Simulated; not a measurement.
In PBE+D3(BJ) (plane waves, PAW), In in the body-centred tetragonal structure (I4/mmm) relaxes to a = 3.394 Å, c = 4.525 Å. In has 12 nearest neighbours from 3.30 Å (cuboctahedral).

Electronic character: metallic (no gap).

Measured, for comparison: V (Å³/atom) 25.70 [static lattice; 0 K; as given in K. Lejaeghere, V. Van Speybroeck, G. Van Oost et al., Critical reviews in solid state and materials sciences (2013), arXiv:1204.2733] against 26.07. The calculation is for a static lattice.

Its axis ratio c/a = 1.33 departs by over 6 % from that of the usual cell of this phase: another minimum, or an error of the functional. Symmetry was held in the PBE+D3(BJ) relaxation; its stability against distortions is not shown here. The pairwise dispersion correction was not fitted to metals. Axis ratios of metals converge slowly with the k-mesh, so a and c are less sure than the volume. Scalar-relativistic: spin–orbit coupling is off unless named, which matters more the heavier the elements.

Potentials: the earlier of the program's two PAW sets.
